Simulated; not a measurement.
**CHB (singlet): correlated methods under varied settings at distance B1–C2 = 1.158 Å**

What do other methods and options give for CHB (singlet) at this geometry, and how long do they take?

Method: the settings change from run to run; program: unnamed code, Gaussian basis.

41 further runs of the same task are left out: 13 for a known fault of the program, 20 that didn't finish, 8 set aside as unsound or not needed.

**1. What is computed**

The geometry derives from a PBE0/def2-TZVP stationary point (not a proven minimum). One bond is set to the value named and the two fragments are kept rigid.

3 atoms, charge 0, spin multiplicity 1.

Atoms are counted from 1 here; the program's logs count them from 0.

Bond lengths: B1–C2 1.158 Å, B1–H3 1.177 Å. Angles: C2–B1–H3 180.0°.

**2. HF/STO-3G**

Contents of in.yaml:

```yaml
crystal:
  periodic: [false, false, false]
  atoms:
    - {symbol: B, position_ang: [0.000000, 0.000000, -0.006379]}
    - {symbol: C, position_ang: [0.000000, 0.000000, -1.164379]}
    - {symbol: H, position_ang: [0.000000, 0.000000, 1.170757]}
basis:
  gaussian: {orbitals: STO-3G}
magnetization: {spin_polarized: true, initial_magnetization: 0}
hamiltonian: {xc: hf}
output: {forces: true, orbitals: {seedname: orbitals}}
```

Started as:

```
$ dft run in.yaml --threads 1 --pin off --events-out ev --progress --plain --max-ram 2393MiB
```

The program printed:

```text
Functional definition: HF
  name "HF"
  cite "Fock, Z. Phys. 61, 126 (1930) doi:10.1007/BF01340294"
  parent pbe
  exchange = exact_x
  correlation = 0
142 factors; integrals over basis functions are off by at most 9.8e-5 eV
mean field evaluation 1: about -1685.3386 eV, gradient 7.4e0 eV
mean field evaluation 2: about -1685.3268 eV, gradient 7.4e0 eV
mean field evaluation 4: about -1686.0860 eV, gradient 1.3e0 eV
mean field evaluation 8: about -1686.1109 eV, gradient 7.1e-3 eV
mean field evaluation 16: about -1687.9800 eV, gradient 8.1e-1 eV
mean field evaluation 32: about -1687.9905 eV, gradient 4.8e-2 eV
mean field evaluation 64: about -1688.0396 eV, gradient 1.4e0 eV
mean field evaluation 96: about -1686.0762 eV, gradient 1.2e0 eV
mean field -1688.37981578 eV, -62.0468138051 hartree, gradient 3.5e-5 eV, S^2 1.024180; 5 other end points of the search recorded, 0 dependent functions left out
the calculation of the forces begins
reference -1688.37981578 eV, -62.0468138051 hartree; 6, 6 occupied and 5, 5 virtual orbitals, 142 factors
Total energy: -1688.37981578 eV, -62.0468138051 hartree
Atom 0 at     0.000000     0.000000    -0.006379 Å, force    -0.000000     0.000000    19.668597 eV/Å
Atom 1 at     0.000000     0.000000    -1.164379 Å, force     0.000000     0.000000   -18.272188 eV/Å
Atom 2 at     0.000000     0.000000     1.170757 Å, force    -0.000000    -0.000000    -1.396409 eV/Å
Dipole moment:    -0.000000    -0.000000    -0.068499 e Å
```

Run time: 0.18 s. Hardware: 1 thread of Arm Neoverse V1, shared host.

From the report: ⟨S²⟩ of the determinant 1.024 (pure singlet: 0.00). The determinant is far from a pure spin state, so its energy mixes those of several spin states (harmless only where they are near-degenerate, as at dissociation).

**3. CCSDT on RHF/def2-SVPD**

Contents of in.yaml:

```yaml
crystal:
  periodic: [false, false, false]
  atoms:
    - {symbol: B, position_ang: [0.000000, 0.000000, -0.006379]}
    - {symbol: C, position_ang: [0.000000, 0.000000, -1.164379]}
    - {symbol: H, position_ang: [0.000000, 0.000000, 1.170757]}
basis:
  gaussian: {orbitals: def2-SVPD}
magnetization: {spin_polarized: false}
hamiltonian: {pseudopotentials: {relativity: none}}
correlation: {method: ccsdt, electrons: outside_noble_gas}
output: {forces: true}
```

Launched as before.

The program printed, cut to the lines that bear on the results:

```text
Functional definition: HF
  name "HF"
  cite "Fock, Z. Phys. 61, 126 (1930) doi:10.1007/BF01340294"
  parent pbe
[...]
798 factors; integrals over basis functions are off by at most 2.3e-7 eV
[...]
mean field -1706.88931106 eV, -62.7270252102 hartree, gradient 1.8e-6 eV, S^2 0.000000; 10 other end points of the search recorded, 0 dependent functions left out; unrestricted orbitals would lower it
[...]
determinant -1706.88931106 eV, -62.7270252102 hartree, with singles and doubles -1712.22998586 eV, -62.9232913891 hartree
determinant -1706.27024029 eV, -62.7042747791 hartree, with singles and doubles -1712.20714480 eV, -62.9224519956 hartree
determinant -1706.88931106 eV, -62.7270252102 hartree, with singles and doubles -1712.21790194 eV, -62.9228473131 hartree
determinant -1706.27024029 eV, -62.7042747791 hartree, with singles and doubles -1712.20837412 eV, -62.9224971725 hartree
unrestricted determinant -1708.93291725 eV, -62.8021263525 hartree, S^2 1.0276
2 core orbitals not correlated: weight in the atoms' cores, before any rotation towards them, 1.000 or more for the frozen orbitals, at most 0.000 for the correlated occupied ones
reference -1706.27024029 eV, -62.7042747791 hartree; 4, 4 occupied and 42, 42 virtual orbitals, 798 factors
second order -4.98937506 eV of doubles, -0.00000000 eV of singles
cycle   1  -5.48019793 eV  change   -4.9e-1 eV  update   8.8e-2
[...]
cycle  21  -6.44617907 eV  change    5.1e-8 eV  update   6.0e-7
[...]
Total energy: -1712.71641936 eV, -62.9411674907 hartree
Atom 0 at     0.000000     0.000000    -0.006379 Å, force    -0.000000     0.000000    20.173422 eV/Å
Atom 1 at     0.000000     0.000000    -1.164379 Å, force     0.000000    -0.000000   -20.257396 eV/Å
Atom 2 at     0.000000     0.000000     1.170757 Å, force     0.000000    -0.000000     0.083974 eV/Å
Dipole moment:    -0.000000    -0.000000    -0.016114 e Å
```

It took 38 s on 1 thread of Arm Neoverse V1, shared host; peak memory 0.27 GiB.

From the report: correlation -6.4462 eV; T1 0.016; largest double amplitude 0.42.

**4. CCSDT(Q)/B on UHF/def2-SVP**

Contents of in.yaml:

```yaml
crystal:
  periodic: [false, false, false]
  atoms:
    - {symbol: B, position_ang: [0.000000, 0.000000, -0.006379]}
    - {symbol: C, position_ang: [0.000000, 0.000000, -1.164379]}
    - {symbol: H, position_ang: [0.000000, 0.000000, 1.170757]}
basis:
  gaussian: {orbitals: def2-SVP}
magnetization: {spin_polarized: true, initial_magnetization: 0}
correlation: {method: ccsdt_q_b, electrons: outside_noble_gas}
output: {forces: true}
```

The command is unchanged.

The program printed, cut to the lines that bear on the results:

```text
Functional definition: HF
  name "HF"
  cite "Fock, Z. Phys. 61, 126 (1930) doi:10.1007/BF01340294"
  parent pbe
[...]
569 factors; integrals over basis functions are off by at most 2.4e-7 eV
[...]
mean field -1708.85888248 eV, -62.7994056250 hartree, gradient 1.6e-6 eV, S^2 1.024979; 19 other end points of the search recorded, 0 dependent functions left out
determinant -1708.85888248 eV, -62.7994056250 hartree, with singles and doubles -1713.60269730 eV, -62.9737376042 hartree
determinant -1708.08789854 eV, -62.7710724877 hartree, with singles and doubles -1712.63578027 eV, -62.9382040589 hartree
determinant -1706.79648825 eV, -62.7236140348 hartree, with singles and doubles -1711.91707292 eV, -62.9117920506 hartree
determinant -1706.21380711 eV, -62.7022008980 hartree, with singles and doubles -1711.94028895 eV, -62.9126452242 hartree
2 core orbitals not correlated: weight in the atoms' cores, before any rotation towards them, 1.000 or more for the frozen orbitals, at most 0.000 for the correlated occupied ones
reference -1708.85888248 eV, -62.7994056250 hartree; 4, 4 occupied and 27, 27 virtual orbitals, 569 factors
second order -3.84604553 eV of doubles, -0.00000000 eV of singles
cycle   1  -4.37910000 eV  change   -5.3e-1 eV  update   6.5e-2
[...]
cycle  24  -5.38498240 eV  change    4.2e-8 eV  update   1.0e-7
perturbative correction -0.07558454 eV, -0.0027776807 hartree
WARN: the results are in doubt because among natural orbitals full CI differs from the method by +1.586 eV
[...]
Total energy: -1714.31944942 eV, -63.0000777588 hartree
Atom 0 at     0.000000     0.000000    -0.006379 Å, force    -0.000000     0.000000    21.960961 eV/Å
Atom 1 at     0.000000     0.000000    -1.164379 Å, force     0.000000     0.000000   -22.110962 eV/Å
Atom 2 at     0.000000     0.000000     1.170757 Å, force     0.000000    -0.000000     0.150001 eV/Å
Dipole moment:     0.000000    -0.000000     0.046079 e Å
In doubt: among natural orbitals full CI differs from the method by +1.586 eV
```

Run time: 66 s. Hardware: 1 thread of Arm Neoverse V1, shared host; peak memory 0.68 GiB.

From the report: ⟨S²⟩ of the determinant 1.025 (pure singlet: 0.00); correlation -5.4606 eV; T1 0.024; largest double amplitude 0.81. The determinant is far from a pure spin state, so its energy mixes those of several spin states (harmless only where they are near-degenerate, as at dissociation). Mind the lines of doubt at the end of the log.

**5. All runs side by side**

 † marks a result that the program doubts.

```tsv
level	correlated	functions	energy (eV)	time
HF/STO-3G		11	-1688.3798	0.18 s
CCSDT on RHF/def2-SVPD	outside noble gas	48	-1712.7164	38 s
CCSDT(Q)/B on UHF/def2-SVP †	outside noble gas	33	-1714.3194	66 s
```

**6. Results**

| quantity | value |
| --- | --- |
| runs | 3 |
| quickest | HF/STO-3G, 0.18 s |
| slowest | CCSDT(Q)/B on UHF/def2-SVP †, 66 s |

In words: Total energies in different bases, with other cores or another treatment of relativity can't be set against each other. CCSDT(Q)/B on UHF/def2-SVP † took 367 times as long as HF/STO-3G; the jobs differ in more than the method.
